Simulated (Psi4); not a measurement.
# HNC (hydrogen isocyanide), step by step, part 2 of 2

Psi4 1.11.

## Step 3: The harmonic vibrations at SVWN-RPA/cc-pVDZ (density fitting) (run 2)

File input.inp:

```
memory 1600 mb

molecule {
  0 1
  C      0.000000     0.000000    -1.126182
  N      0.000000     0.000000     0.055928
  H      0.000000     0.000000     1.070255
  units angstrom
}

set {
  reference rks
  t 600.0
  rotational_symmetry_number 1
}

result, w = frequencies("svwn/cc-pVDZ", return_wfn=True)
```

Started as:

```sh
$ psi4 -i input.inp -o input.out -n 1
```

input.out, shortened:

```text
[...]
  Running in c2v symmetry.
[...]
  Nuclear repulsion =   23.898972560188408
[...]
  Multiplicity = 1
[...]
  Nalpha       = 7
  Nbeta        = 7
[...]
    Number of basis functions: 33
[...]
   @DF-RKS iter   1:   -92.71571455264689   -2.68258e-01   2.76677e-02 ADIIS/DIIS
[...]
  -Total Gradient:
     Atom            X                  Y                   Z
    ------   -----------------  -----------------  -----------------
       1        0.000000000000    -0.000000000000    -0.000050696861
       2        0.000000000000    -0.000000000000     0.000013005618
       3        0.000000000000     0.000000000000     0.000030466515
[...]
   @DF-RKS iter  10:   -92.86239786117412   -9.94760e-14   3.97327e-09 DIIS
[...]
    Orbital Energies [Eh]
    ---------------------
    Doubly Occupied:
       1A1   -13.925346     2A1    -9.854033     3A1    -0.874347
       4A1    -0.620964     1B1    -0.355105     1B2    -0.355105
       5A1    -0.282411
[...]
  @DF-RKS Final Energy:   -92.86239786117412
   => Energetics <=
    Nuclear Repulsion Energy =             23.8989725601884082
    One-Electron Energy =                -172.6868059821405268
    Two-Electron Energy =                  67.9635986418236939
    DFT Exchange-Correlation Energy =     -12.0381630810456990
    Empirical Dispersion Energy =           0.0000000000000000
    VV10 Nonlocal Energy =                  0.0000000000000000
    Total Energy =                        -92.8623978611741165
[...]
  ==> Harmonic Vibrational Analysis <==
[...]
  Freq [cm^-1]                 485.7712            485.7712           2066.6658
[...]
  IR activ [km/mol]            125.2963            125.2963            45.5357
[...]
  Freq [cm^-1]                3682.4450
[...]
  IR activ [km/mol]            209.1077
[...]
  Total E_0, Enthalpy at 0 [K]                                                          -92.84708709 [Eh]
[...]
  Total H, Enthalpy at  600.00 [K]                                                      -92.83836042 [Eh]
[...]
  Total G, Gibbs energy at  600.00 [K]                                                  -92.89205834 [Eh]
[...]
```

Standard output:

```text
Warning: used thermodynamics relations inappropriate for low-frequency modes: ['485.7712' '485.7712']
```

It took 8.7 s on 1 thread of Intel Xeon Platinum 8259CL at 2.50GHz (Skylake/Cascade Lake), shared host; peak memory 0.24 GiB.

## Step 4: A single-point energy at MP2/cc-pVTZ (density fitting, density fitting for correlation) (run 3)

File job.dat:

```
memory 1.6 GB

molecule system {
  0 1
  C      0.278839     0.753362     0.151830
  N     -0.598822     0.074406    -0.255742
  H     -1.351858    -0.508251    -0.605465
}

set basis cc-pVTZ
set freeze_core true

result, w = energy("mp2", return_wfn=True)
```

Started as:

```sh
$ psi4 -i job.dat -o job.out -n 1
```

job.out, shortened:

```text
[...]
  Running in c1 symmetry.
[...]
  Nuclear repulsion =   23.898967255240290
[...]
  Multiplicity = 1
[...]
  Nalpha       = 7
  Nbeta        = 7
[...]
    Number of basis functions: 74
[...]
   @DF-RHF iter   1:   -92.86448760294687   -8.82549e-01   3.35336e-03 ADIIS/DIIS
[...]
   @DF-RHF iter   9:   -92.88964730024708   -2.56648e-11   8.91785e-09 DIIS
[...]
    Orbital Energies [Eh]
    ---------------------
    Doubly Occupied:
       1A    -15.605386     2A    -11.299490     3A     -1.255343
       4A     -0.864592     5A     -0.513947     6A     -0.513947
       7A     -0.491545
[...]
  @DF-RHF Final Energy:   -92.88964730024708
   => Energetics <=
    Nuclear Repulsion Energy =             23.8989672552402901
    One-Electron Energy =                -172.4887310847143169
    Two-Electron Energy =                  55.7001165292269604
    Total Energy =                        -92.8896473002470771
[...]
 Multipole Moments:
 ------------------------------------------------------------------------------------
     Multipole            Electronic (a.u.)      Nuclear  (a.u.)        Total (a.u.)
 ------------------------------------------------------------------------------------
 L = 1.  Multiply by 2.5417464519 to convert [e a0] to [Debye]
 Dipole X            :          0.0000048           -0.0000789           -0.0000741
 Dipole Y            :          0.0000000           -0.0000000           -0.0000000
 Dipole Z            :          0.2756525           -1.4063363           -1.1306838
 Magnitude           :                                                    1.1306838
[...]
```

It took 2.4 s on 1 thread of Intel Xeon Platinum 8259CL at 2.50GHz (Skylake/Cascade Lake), shared host; peak memory 0.21 GiB.

## Step 5: Summary of results

This closing draws on all 2 parts.

| quantity | value |
| --- | --- |
| run 1, SVWN-RPA/cc-pVDZ: total energy at the end | -92.86240 Eh |
| run 1, SVWN-RPA/cc-pVDZ: dipole moment | 3.14 D |
| run 1, SVWN-RPA/cc-pVDZ: HOMO energy | -7.68 eV |
| run 1, SVWN-RPA/cc-pVDZ: LUMO energy | -1.11 eV |
| run 1, SVWN-RPA/cc-pVDZ: HOMO–LUMO gap | 6.57 eV |
| run 2, SVWN-RPA/cc-pVDZ: lowest harmonic wavenumber | 486 cm⁻¹ |
| run 2, SVWN-RPA/cc-pVDZ: highest harmonic wavenumber | 3682 cm⁻¹ |
| run 2, SVWN-RPA/cc-pVDZ: zero-point energy | 40.2 kJ/mol |
| run 2, SVWN-RPA/cc-pVDZ: ideal-gas entropy at 600 K (symmetry number 1 as used) | 56.2 cal/(mol K) |
| run 3, MP2/cc-pVTZ: total energy | -93.22449 Eh |
| run 3, MP2/cc-pVTZ: HOMO energy (Hartree–Fock orbitals) | -13.38 eV |
| run 3, MP2/cc-pVTZ: LUMO energy (Hartree–Fock orbitals) | 3.55 eV |
| run 3, MP2/cc-pVTZ: HOMO–LUMO gap (Hartree–Fock orbitals) | 16.93 eV |
| run 3, MP2/cc-pVTZ: correlation energy (2 core orbitals frozen) | -334.8 mEh |

What this shows: The optimisation (run 1, SVWN-RPA/cc-pVDZ) took 5 steps and changed the energy by -0.052 eV. All 4 modes (run 2, SVWN-RPA/cc-pVDZ) are real, so the shape is a minimum at this level. At SVWN-RPA/cc-pVDZ: Experiment gives 3.05 D for the dipole moment (NIST CCCBDB), so the computed value is 0.09 D (3 %) too high.
